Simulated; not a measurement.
# SiCl (quartet): PBE, r2SCAN, PBE0, B3LYP, wB97M-V, B2PLYP over vertical spin and charge gaps, cc-pVDZ, part 2 of 3

Gaussian basis; cc-pVDZ, all electrons in the functionals, frozen cores in the correlation of double hybrids and RPA.

## Step 17: B3LYP, charge 0, quartet

Contents of in.yaml:

```yaml
crystal:
  periodic: [false, false, false]
  atoms:
    - {symbol: Si, position_ang: [0.000000, 0.000000, 0.000000]}
    - {symbol: Cl, position_ang: [0.000000, 0.000000, 2.057900]}
basis:
  gaussian: {orbitals: cc-pVDZ}
magnetization: {spin_polarized: true, initial_magnetization: 3}
hamiltonian: {xc: {name: B3LYP}}
```

Run with:

```
$ dft run in.yaml --threads 1 --pin off --events-out ev --progress --plain --max-ram 4096MiB --backend cpu
```

The log of the run, shortened:

```text
Functional definition: B3LYP
  name "B3LYP"
  cite "Stephens, Devlin, Chabalowski & Frisch, J. Phys. Chem. 98, 11623 (1994) doi:10.1021/j100096a001"
  cite "Becke, Phys. Rev. A 38, 3098 (1988) doi:10.1103/PhysRevA.38.3098"
  cite "Lee, Yang & Parr, Phys. Rev. B 37, 785 (1988) doi:10.1103/PhysRevB.37.785"
  cite "Vosko, Wilk & Nusair, Can. J. Phys. 58, 1200 (1980) doi:10.1139/p80-159"
[...]
379 factors; integrals over basis functions are off by at most 1.0e-3 eV
[...]
mean field -20397.10150148 eV, -749.5796545273 hartree, gradient 1.9e-5 eV, S^2 3.751648; 0 other end points of the search recorded, 0 dependent functions left out
reference -20397.10166808 eV, -749.5796606499 hartree; 17, 14 occupied and 19, 22 virtual orbitals, 379 factors
Total energy: -20397.10166808 eV, -749.5796606499 hartree
```

Run time: 0.73 s. Hardware: 1 thread of AMD EPYC 7R13, shared host.

From the report: ⟨S²⟩ of the determinant 3.752 (pure quartet: 3.75).

## Step 18: B3LYP, charge 0, doublet

in.yaml, as its differences from that of step 17:

```diff
@@ -7,3 +7,3 @@
   gaussian: {orbitals: cc-pVDZ}
-magnetization: {spin_polarized: true, initial_magnetization: 3}
+magnetization: {spin_polarized: true, initial_magnetization: 1}
 hamiltonian: {xc: {name: B3LYP}}
```

The command is unchanged.

The log of the run, shortened:

```text
Functional definition: B3LYP
  name "B3LYP"
  cite "Stephens, Devlin, Chabalowski & Frisch, J. Phys. Chem. 98, 11623 (1994) doi:10.1021/j100096a001"
  cite "Becke, Phys. Rev. A 38, 3098 (1988) doi:10.1103/PhysRevA.38.3098"
  cite "Lee, Yang & Parr, Phys. Rev. B 37, 785 (1988) doi:10.1103/PhysRevB.37.785"
  cite "Vosko, Wilk & Nusair, Can. J. Phys. 58, 1200 (1980) doi:10.1139/p80-159"
[...]
379 factors; integrals over basis functions are off by at most 1.0e-3 eV
[...]
mean field -20400.35605524 eV, -749.6992571720 hartree, gradient 8.8e-5 eV, S^2 0.754032; 1 other end points of the search recorded, 0 dependent functions left out
reference -20400.35622310 eV, -749.6992633410 hartree; 16, 15 occupied and 20, 21 virtual orbitals, 379 factors
Total energy: -20400.35622310 eV, -749.6992633410 hartree
```

It took 1 s on 1 thread of AMD EPYC 7R13, shared host.

From the report: ⟨S²⟩ of the determinant 0.754 (pure doublet: 0.75).

From charge 0, quartet: -3.255 eV.

## Step 19: B3LYP, charge 0, sextet

in.yaml, as its differences from that of step 18:

```diff
@@ -7,3 +7,3 @@
   gaussian: {orbitals: cc-pVDZ}
-magnetization: {spin_polarized: true, initial_magnetization: 1}
+magnetization: {spin_polarized: true, initial_magnetization: 5}
 hamiltonian: {xc: {name: B3LYP}}
```

Same command.

The log of the run, shortened:

```text
Functional definition: B3LYP
  name "B3LYP"
  cite "Stephens, Devlin, Chabalowski & Frisch, J. Phys. Chem. 98, 11623 (1994) doi:10.1021/j100096a001"
  cite "Becke, Phys. Rev. A 38, 3098 (1988) doi:10.1103/PhysRevA.38.3098"
  cite "Lee, Yang & Parr, Phys. Rev. B 37, 785 (1988) doi:10.1103/PhysRevB.37.785"
  cite "Vosko, Wilk & Nusair, Can. J. Phys. 58, 1200 (1980) doi:10.1139/p80-159"
[...]
379 factors; integrals over basis functions are off by at most 1.0e-3 eV
[...]
mean field -20389.15981998 eV, -749.2878031153 hartree, gradient 1.5e-5 eV, S^2 8.752336; 0 other end points of the search recorded, 0 dependent functions left out
reference -20389.15997463 eV, -749.2878087987 hartree; 18, 13 occupied and 18, 23 virtual orbitals, 379 factors
Total energy: -20389.15997463 eV, -749.2878087987 hartree
```

Wall time 0.72 s (1 thread of AMD EPYC 7R13, shared host).

From the report: ⟨S²⟩ of the determinant 8.752 (pure sextet: 8.75).

From charge 0, quartet: +7.942 eV.

## Step 20: B3LYP, charge 1, triplet

in.yaml, as its differences from that of step 19:

```diff
@@ -7,3 +7,4 @@
   gaussian: {orbitals: cc-pVDZ}
-magnetization: {spin_polarized: true, initial_magnetization: 5}
+total_charge: 1
+magnetization: {spin_polarized: true, initial_magnetization: 2}
 hamiltonian: {xc: {name: B3LYP}}
```

The command is unchanged.

The log of the run, shortened:

```text
Functional definition: B3LYP
  name "B3LYP"
  cite "Stephens, Devlin, Chabalowski & Frisch, J. Phys. Chem. 98, 11623 (1994) doi:10.1021/j100096a001"
  cite "Becke, Phys. Rev. A 38, 3098 (1988) doi:10.1103/PhysRevA.38.3098"
  cite "Lee, Yang & Parr, Phys. Rev. B 37, 785 (1988) doi:10.1103/PhysRevB.37.785"
  cite "Vosko, Wilk & Nusair, Can. J. Phys. 58, 1200 (1980) doi:10.1139/p80-159"
[...]
379 factors; integrals over basis functions are off by at most 1.0e-3 eV
[...]
mean field -20389.11746984 eV, -749.2862467764 hartree, gradient 7.9e-6 eV, S^2 2.004316; 3 other end points of the search recorded, 0 dependent functions left out
reference -20389.11764638 eV, -749.2862532640 hartree; 16, 14 occupied and 20, 22 virtual orbitals, 379 factors
Total energy: -20389.11764638 eV, -749.2862532640 hartree
```

It took 1.1 s on 1 thread of AMD EPYC 7R13, shared host.

From the report: ⟨S²⟩ of the determinant 2.004 (pure triplet: 2.00).

From charge 0, quartet: +7.984 eV.

## Step 21: B3LYP, charge 1, quintet

in.yaml, as its differences from that of step 20:

```diff
@@ -8,3 +8,3 @@
 total_charge: 1
-magnetization: {spin_polarized: true, initial_magnetization: 2}
+magnetization: {spin_polarized: true, initial_magnetization: 4}
 hamiltonian: {xc: {name: B3LYP}}
```

Same command.

The log of the run, shortened:

```text
Functional definition: B3LYP
  name "B3LYP"
  cite "Stephens, Devlin, Chabalowski & Frisch, J. Phys. Chem. 98, 11623 (1994) doi:10.1021/j100096a001"
  cite "Becke, Phys. Rev. A 38, 3098 (1988) doi:10.1103/PhysRevA.38.3098"
  cite "Lee, Yang & Parr, Phys. Rev. B 37, 785 (1988) doi:10.1103/PhysRevB.37.785"
  cite "Vosko, Wilk & Nusair, Can. J. Phys. 58, 1200 (1980) doi:10.1139/p80-159"
[...]
379 factors; integrals over basis functions are off by at most 1.0e-3 eV
[...]
mean field -20384.44770907 eV, -749.1146362334 hartree, gradient 7.3e-6 eV, S^2 6.002574; 0 other end points of the search recorded, 0 dependent functions left out
reference -20384.44788583 eV, -749.1146427293 hartree; 17, 13 occupied and 19, 23 virtual orbitals, 379 factors
Total energy: -20384.44788583 eV, -749.1146427293 hartree
```

Wall time 0.72 s (1 thread of AMD EPYC 7R13, shared host).

From the report: ⟨S²⟩ of the determinant 6.003 (pure quintet: 6.00).

From charge 0, quartet: +12.654 eV.

## Step 22: wB97M-V, charge 0, quartet

Contents of in.yaml:

```yaml
crystal:
  periodic: [false, false, false]
  atoms:
    - {symbol: Si, position_ang: [0.000000, 0.000000, 0.000000]}
    - {symbol: Cl, position_ang: [0.000000, 0.000000, 2.057900]}
basis:
  gaussian: {orbitals: cc-pVDZ}
magnetization: {spin_polarized: true, initial_magnetization: 3}
hamiltonian: {xc: {name: wB97M-V}}
output: {forces: true, orbitals: {seedname: orbitals}}
```

The command is unchanged.

The log of the run:

```text
Functional definition: wB97M-V
  name "wB97M-V"
  cite "Mardirossian & Head-Gordon, J. Chem. Phys. 144, 214110 (2016) doi:10.1063/1.4952647"
  cite "Becke, J. Chem. Phys. 107, 8554 (1997) doi:10.1063/1.475007"
  cite "Vydrov & Van Voorhis, J. Chem. Phys. 133, 244103 (2010) doi:10.1063/1.3521275"
  # Of w^i u^j: cxij and so on, Table III.
  parameter omega = 0.3/bohr
  parameter cx = 0.15
  parameter cx01 = 1.007
  parameter cx10 = 0.259
  parameter css00 = 0.443
  parameter css04 = -1.437
  parameter css10 = -4.535
  parameter css20 = -3.390
  parameter css43 = 4.278
  parameter cos00 = 1.000
  parameter cos10 = 1.358
  parameter cos20 = 2.924
  parameter cos21 = -8.812
  parameter cos60 = -1.390
  parameter cos61 = 9.142
  parameter b = 6.0
  parameter c = 0.01
  gx(w, u) = 1 - cx + cx01*u + cx10*w
  gss(w, u) = css00 + css04*u^4 + css10*w + css20*w^2 + css43*w^4*u^3
  gos(w, u) = cos00 + cos10*w + (cos20 + cos21*u)*w^2 + (cos60 + cos61*u)*w^6
  exchange = spin_sum(e_x_unif_sr(omega)*gx(b97_w, b97_u_x)) + cx*exact_x_sr(omega) + exact_x_lr(omega)
  correlation = spin_sum(e_c_pw_mod_same_spin*gss(b97_w, b97_u_same))
      + integral(e_c_pw_mod_opposite_spin*gos(b97_w_opposite, b97_u_opposite)) + vv10(b, c)
379 factors; integrals over basis functions are off by at most 1.0e-3 eV
104 factors; integrals over basis functions are off by at most 2.9e-5 eV
mean field evaluation 1: about -20394.4898 eV, gradient 4.6e0 eV
mean field evaluation 2: about -20394.8431 eV, gradient 1.9e0 eV
mean field evaluation 4: about -20394.9542 eV, gradient 4.0e-1 eV
mean field evaluation 8: about -20394.9976 eV, gradient 5.6e-2 eV
mean field evaluation 16: about -20394.9977 eV, gradient 2.3e-5 eV
mean field -20394.99766036 eV, -749.5023397923 hartree, gradient 2.3e-5 eV, S^2 3.751253; 0 other end points of the search recorded, 0 dependent functions left out
the calculation of the forces begins
reference -20394.99768402 eV, -749.5023406620 hartree; 17, 14 occupied and 19, 22 virtual orbitals, 379 factors
Total energy: -20394.99768402 eV, -749.5023406620 hartree
Atom 0 at     0.000000     0.000000     0.000000 Å, force     0.000000    -0.000000    -0.776474 eV/Å
Atom 1 at     0.000000     0.000000     2.057900 Å, force    -0.000000    -0.000000     0.776474 eV/Å
Dipole moment:     0.000000    -0.000000    -0.195583 e Å
```

Run time: 2.9 s. Hardware: 1 thread of AMD EPYC 7R13, shared host.

From the report: ⟨S²⟩ of the determinant 3.751 (pure quartet: 3.75).

## Step 23: wB97M-V, charge 0, doublet

Contents of in.yaml:

```yaml
crystal:
  periodic: [false, false, false]
  atoms:
    - {symbol: Si, position_ang: [0.000000, 0.000000, 0.000000]}
    - {symbol: Cl, position_ang: [0.000000, 0.000000, 2.057900]}
basis:
  gaussian: {orbitals: cc-pVDZ}
magnetization: {spin_polarized: true, initial_magnetization: 1}
hamiltonian: {xc: {name: wB97M-V}}
output: {orbitals: {seedname: orbitals}}
```

Launched as before.

The log of the run, shortened:

```text
Functional definition: wB97M-V
  name "wB97M-V"
  cite "Mardirossian & Head-Gordon, J. Chem. Phys. 144, 214110 (2016) doi:10.1063/1.4952647"
  cite "Becke, J. Chem. Phys. 107, 8554 (1997) doi:10.1063/1.475007"
  cite "Vydrov & Van Voorhis, J. Chem. Phys. 133, 244103 (2010) doi:10.1063/1.3521275"
  # Of w^i u^j: cxij and so on, Table III.
[...]
  gx(w, u) = 1 - cx + cx01*u + cx10*w
[...]
379 factors; integrals over basis functions are off by at most 1.0e-3 eV
104 factors; integrals over basis functions are off by at most 2.9e-5 eV
[...]
mean field -20398.41251748 eV, -749.6278334767 hartree, gradient 7.4e-5 eV, S^2 0.751368; 0 other end points of the search recorded, 0 dependent functions left out
reference -20398.41254272 eV, -749.6278344044 hartree; 16, 15 occupied and 20, 21 virtual orbitals, 379 factors
Total energy: -20398.41254272 eV, -749.6278344044 hartree
```

Wall time 2.7 s (1 thread of AMD EPYC 7R13, shared host).

From the report: ⟨S²⟩ of the determinant 0.751 (pure doublet: 0.75).

From charge 0, quartet: -3.415 eV.

## Step 24: wB97M-V, charge 0, sextet

Contents of in.yaml:

```yaml
crystal:
  periodic: [false, false, false]
  atoms:
    - {symbol: Si, position_ang: [0.000000, 0.000000, 0.000000]}
    - {symbol: Cl, position_ang: [0.000000, 0.000000, 2.057900]}
basis:
  gaussian: {orbitals: cc-pVDZ}
magnetization: {spin_polarized: true, initial_magnetization: 5}
hamiltonian: {xc: {name: wB97M-V}}
output: {forces: true, orbitals: {seedname: orbitals}}
```

Launched as before.

The log of the run:

```text
Functional definition: wB97M-V
  name "wB97M-V"
  cite "Mardirossian & Head-Gordon, J. Chem. Phys. 144, 214110 (2016) doi:10.1063/1.4952647"
  cite "Becke, J. Chem. Phys. 107, 8554 (1997) doi:10.1063/1.475007"
  cite "Vydrov & Van Voorhis, J. Chem. Phys. 133, 244103 (2010) doi:10.1063/1.3521275"
  # Of w^i u^j: cxij and so on, Table III.
  parameter omega = 0.3/bohr
  parameter cx = 0.15
  parameter cx01 = 1.007
  parameter cx10 = 0.259
  parameter css00 = 0.443
  parameter css04 = -1.437
  parameter css10 = -4.535
  parameter css20 = -3.390
  parameter css43 = 4.278
  parameter cos00 = 1.000
  parameter cos10 = 1.358
  parameter cos20 = 2.924
  parameter cos21 = -8.812
  parameter cos60 = -1.390
  parameter cos61 = 9.142
  parameter b = 6.0
  parameter c = 0.01
  gx(w, u) = 1 - cx + cx01*u + cx10*w
  gss(w, u) = css00 + css04*u^4 + css10*w + css20*w^2 + css43*w^4*u^3
  gos(w, u) = cos00 + cos10*w + (cos20 + cos21*u)*w^2 + (cos60 + cos61*u)*w^6
  exchange = spin_sum(e_x_unif_sr(omega)*gx(b97_w, b97_u_x)) + cx*exact_x_sr(omega) + exact_x_lr(omega)
  correlation = spin_sum(e_c_pw_mod_same_spin*gss(b97_w, b97_u_same))
      + integral(e_c_pw_mod_opposite_spin*gos(b97_w_opposite, b97_u_opposite)) + vv10(b, c)
379 factors; integrals over basis functions are off by at most 1.0e-3 eV
104 factors; integrals over basis functions are off by at most 2.9e-5 eV
mean field evaluation 1: about -20384.5126 eV, gradient 1.4e1 eV
mean field evaluation 2: about -20386.2668 eV, gradient 9.3e0 eV
mean field evaluation 4: about -20386.8927 eV, gradient 5.9e-1 eV
mean field evaluation 8: about -20386.9590 eV, gradient 1.0e-2 eV
mean field evaluation 16: about -20386.9590 eV, gradient 2.7e-5 eV
mean field -20386.95896997 eV, -749.2069233694 hartree, gradient 2.7e-5 eV, S^2 8.751546; 0 other end points of the search recorded, 0 dependent functions left out
the calculation of the forces begins
reference -20386.95899395 eV, -749.2069242504 hartree; 18, 13 occupied and 18, 23 virtual orbitals, 379 factors
Total energy: -20386.95899395 eV, -749.2069242504 hartree
Atom 0 at     0.000000     0.000000     0.000000 Å, force     0.000000     0.000000    -8.453769 eV/Å
Atom 1 at     0.000000     0.000000     2.057900 Å, force    -0.000000    -0.000000     8.453769 eV/Å
Dipole moment:     0.000000    -0.000000     0.791479 e Å
```

It took 2.9 s on 1 thread of AMD EPYC 7R13, shared host.

From the report: ⟨S²⟩ of the determinant 8.752 (pure sextet: 8.75).

From charge 0, quartet: +8.039 eV.

## Step 25: wB97M-V, charge 1, triplet

in.yaml, as its differences from that of step 24:

```diff
@@ -7,3 +7,4 @@
   gaussian: {orbitals: cc-pVDZ}
-magnetization: {spin_polarized: true, initial_magnetization: 5}
+total_charge: 1
+magnetization: {spin_polarized: true, initial_magnetization: 2}
 hamiltonian: {xc: {name: wB97M-V}}
```

Same command.

The log of the run:

```text
Functional definition: wB97M-V
  name "wB97M-V"
  cite "Mardirossian & Head-Gordon, J. Chem. Phys. 144, 214110 (2016) doi:10.1063/1.4952647"
  cite "Becke, J. Chem. Phys. 107, 8554 (1997) doi:10.1063/1.475007"
  cite "Vydrov & Van Voorhis, J. Chem. Phys. 133, 244103 (2010) doi:10.1063/1.3521275"
  # Of w^i u^j: cxij and so on, Table III.
  parameter omega = 0.3/bohr
  parameter cx = 0.15
  parameter cx01 = 1.007
  parameter cx10 = 0.259
  parameter css00 = 0.443
  parameter css04 = -1.437
  parameter css10 = -4.535
  parameter css20 = -3.390
  parameter css43 = 4.278
  parameter cos00 = 1.000
  parameter cos10 = 1.358
  parameter cos20 = 2.924
  parameter cos21 = -8.812
  parameter cos60 = -1.390
  parameter cos61 = 9.142
  parameter b = 6.0
  parameter c = 0.01
  gx(w, u) = 1 - cx + cx01*u + cx10*w
  gss(w, u) = css00 + css04*u^4 + css10*w + css20*w^2 + css43*w^4*u^3
  gos(w, u) = cos00 + cos10*w + (cos20 + cos21*u)*w^2 + (cos60 + cos61*u)*w^6
  exchange = spin_sum(e_x_unif_sr(omega)*gx(b97_w, b97_u_x)) + cx*exact_x_sr(omega) + exact_x_lr(omega)
  correlation = spin_sum(e_c_pw_mod_same_spin*gss(b97_w, b97_u_same))
      + integral(e_c_pw_mod_opposite_spin*gos(b97_w_opposite, b97_u_opposite)) + vv10(b, c)
379 factors; integrals over basis functions are off by at most 1.0e-3 eV
104 factors; integrals over basis functions are off by at most 2.9e-5 eV
mean field evaluation 1: about -20383.7529 eV, gradient 2.1e1 eV
mean field evaluation 2: about -20383.6057 eV, gradient 2.4e1 eV
mean field evaluation 4: about -20387.0873 eV, gradient 5.6e-1 eV
mean field evaluation 8: about -20387.1274 eV, gradient 3.0e-2 eV
mean field evaluation 16: about -20387.1274 eV, gradient 3.9e-5 eV
mean field -20387.12740777 eV, -749.2131133443 hartree, gradient 9.5e-6 eV, S^2 2.004469; 2 other end points of the search recorded, 0 dependent functions left out
the calculation of the forces begins
reference -20387.12743382 eV, -749.2131143015 hartree; 16, 14 occupied and 20, 22 virtual orbitals, 379 factors
Total energy: -20387.12743382 eV, -749.2131143015 hartree
Atom 0 at     0.000000     0.000000     0.000000 Å, force    -0.000000     0.000000     0.511293 eV/Å
Atom 1 at     0.000000     0.000000     2.057900 Å, force    -0.000000    -0.000000    -0.511293 eV/Å
Dipole moment:     0.000000    -0.000000    -0.837299 e Å
```

Run time: 3.2 s. Hardware: 1 thread of AMD EPYC 7R13, shared host.

From the report: ⟨S²⟩ of the determinant 2.004 (pure triplet: 2.00).

From charge 0, quartet: +7.870 eV.

## Step 26: wB97M-V, charge 1, quintet

in.yaml, as its differences from that of step 25:

```diff
@@ -8,3 +8,3 @@
 total_charge: 1
-magnetization: {spin_polarized: true, initial_magnetization: 2}
+magnetization: {spin_polarized: true, initial_magnetization: 4}
 hamiltonian: {xc: {name: wB97M-V}}
```

Same command.

The log of the run:

```text
Functional definition: wB97M-V
  name "wB97M-V"
  cite "Mardirossian & Head-Gordon, J. Chem. Phys. 144, 214110 (2016) doi:10.1063/1.4952647"
  cite "Becke, J. Chem. Phys. 107, 8554 (1997) doi:10.1063/1.475007"
  cite "Vydrov & Van Voorhis, J. Chem. Phys. 133, 244103 (2010) doi:10.1063/1.3521275"
  # Of w^i u^j: cxij and so on, Table III.
  parameter omega = 0.3/bohr
  parameter cx = 0.15
  parameter cx01 = 1.007
  parameter cx10 = 0.259
  parameter css00 = 0.443
  parameter css04 = -1.437
  parameter css10 = -4.535
  parameter css20 = -3.390
  parameter css43 = 4.278
  parameter cos00 = 1.000
  parameter cos10 = 1.358
  parameter cos20 = 2.924
  parameter cos21 = -8.812
  parameter cos60 = -1.390
  parameter cos61 = 9.142
  parameter b = 6.0
  parameter c = 0.01
  gx(w, u) = 1 - cx + cx01*u + cx10*w
  gss(w, u) = css00 + css04*u^4 + css10*w + css20*w^2 + css43*w^4*u^3
  gos(w, u) = cos00 + cos10*w + (cos20 + cos21*u)*w^2 + (cos60 + cos61*u)*w^6
  exchange = spin_sum(e_x_unif_sr(omega)*gx(b97_w, b97_u_x)) + cx*exact_x_sr(omega) + exact_x_lr(omega)
  correlation = spin_sum(e_c_pw_mod_same_spin*gss(b97_w, b97_u_same))
      + integral(e_c_pw_mod_opposite_spin*gos(b97_w_opposite, b97_u_opposite)) + vv10(b, c)
379 factors; integrals over basis functions are off by at most 1.0e-3 eV
104 factors; integrals over basis functions are off by at most 2.9e-5 eV
mean field evaluation 1: about -20381.8467 eV, gradient 6.3e0 eV
mean field evaluation 2: about -20382.2335 eV, gradient 2.2e0 eV
mean field evaluation 4: about -20382.3313 eV, gradient 3.5e-1 eV
mean field evaluation 8: about -20382.3808 eV, gradient 1.3e-2 eV
mean field evaluation 16: about -20382.3808 eV, gradient 2.2e-5 eV
mean field -20382.38080948 eV, -749.0386790745 hartree, gradient 2.2e-5 eV, S^2 6.001573; 0 other end points of the search recorded, 0 dependent functions left out
the calculation of the forces begins
reference -20382.38083365 eV, -749.0386799629 hartree; 17, 13 occupied and 19, 23 virtual orbitals, 379 factors
Total energy: -20382.38083365 eV, -749.0386799629 hartree
Atom 0 at     0.000000     0.000000     0.000000 Å, force     0.000000     0.000000    -3.465426 eV/Å
Atom 1 at     0.000000     0.000000     2.057900 Å, force    -0.000000    -0.000000     3.465426 eV/Å
Dipole moment:     0.000000    -0.000000    -0.035558 e Å
```

Wall time 2.7 s (1 thread of AMD EPYC 7R13, shared host).

From the report: ⟨S²⟩ of the determinant 6.002 (pure quintet: 6.00).

From charge 0, quartet: +12.617 eV.

## Step 27: B2PLYP, charge 0, quartet

Contents of in.yaml:

```yaml
crystal:
  periodic: [false, false, false]
  atoms:
    - {symbol: Si, position_ang: [0.000000, 0.000000, 0.000000]}
    - {symbol: Cl, position_ang: [0.000000, 0.000000, 2.057900]}
basis:
  gaussian: {orbitals: cc-pVDZ}
magnetization: {spin_polarized: true, initial_magnetization: 3}
hamiltonian: {xc: {name: B2PLYP}}
correlation: {electrons: outside_noble_gas}
```

Launched as before.

The log of the run, shortened:

```text
Functional definition: B2PLYP
  name "B2PLYP"
  cite "Grimme, J. Chem. Phys. 124, 034108 (2006) doi:10.1063/1.2148954"
  cite "Becke, Phys. Rev. A 38, 3098 (1988) doi:10.1103/PhysRevA.38.3098"
  cite "Lee, Yang & Parr, Phys. Rev. B 37, 785 (1988) doi:10.1103/PhysRevB.37.785"
[...]
379 factors; integrals over basis functions are off by at most 1.0e-3 eV
[...]
mean field -20387.38542052 eV, -749.2225951379 hartree, gradient 2.9e-6 eV, S^2 3.752973; 0 other end points of the search recorded, 0 dependent functions left out
10 core orbitals not correlated: weight in the atoms' cores, before any rotation towards them, 1.000 or more for the frozen orbitals, at most 0.000 for the correlated occupied ones
reference -20387.38552631 eV, -749.2225990256 hartree; 7, 4 occupied and 19, 22 virtual orbitals, 379 factors
second order -5.84474655 eV of doubles, -0.00000000 eV of singles
Total energy: -20388.96360788 eV, -749.2805924536 hartree
```

It took 0.91 s on 1 thread of AMD EPYC 7R13, shared host.

From the report: ⟨S²⟩ of the determinant 3.753 (pure quartet: 3.75).

## Step 28: B2PLYP, charge 0, doublet

in.yaml, as its differences from that of step 27:

```diff
@@ -7,3 +7,3 @@
   gaussian: {orbitals: cc-pVDZ}
-magnetization: {spin_polarized: true, initial_magnetization: 3}
+magnetization: {spin_polarized: true, initial_magnetization: 1}
 hamiltonian: {xc: {name: B2PLYP}}
```

The command is unchanged.

The log of the run, shortened:

```text
Functional definition: B2PLYP
  name "B2PLYP"
  cite "Grimme, J. Chem. Phys. 124, 034108 (2006) doi:10.1063/1.2148954"
  cite "Becke, Phys. Rev. A 38, 3098 (1988) doi:10.1103/PhysRevA.38.3098"
  cite "Lee, Yang & Parr, Phys. Rev. B 37, 785 (1988) doi:10.1103/PhysRevB.37.785"
[...]
379 factors; integrals over basis functions are off by at most 1.0e-3 eV
[...]
mean field -20390.33241916 eV, -749.3308953406 hartree, gradient 3.1e-6 eV, S^2 0.757924; 0 other end points of the search recorded, 0 dependent functions left out
10 core orbitals not correlated: weight in the atoms' cores, before any rotation towards them, 1.000 or more for the frozen orbitals, at most 0.000 for the correlated occupied ones
reference -20390.33252564 eV, -749.3308992536 hartree; 6, 5 occupied and 20, 21 virtual orbitals, 379 factors
second order -6.57926313 eV of doubles, -0.00000000 eV of singles
Total energy: -20392.10892669 eV, -749.3961807879 hartree
```

Run time: 0.97 s. Hardware: 1 thread of AMD EPYC 7R13, shared host.

From the report: ⟨S²⟩ of the determinant 0.758 (pure doublet: 0.75).

From charge 0, quartet: -3.145 eV.

(Part 2 of 3 ends here.)
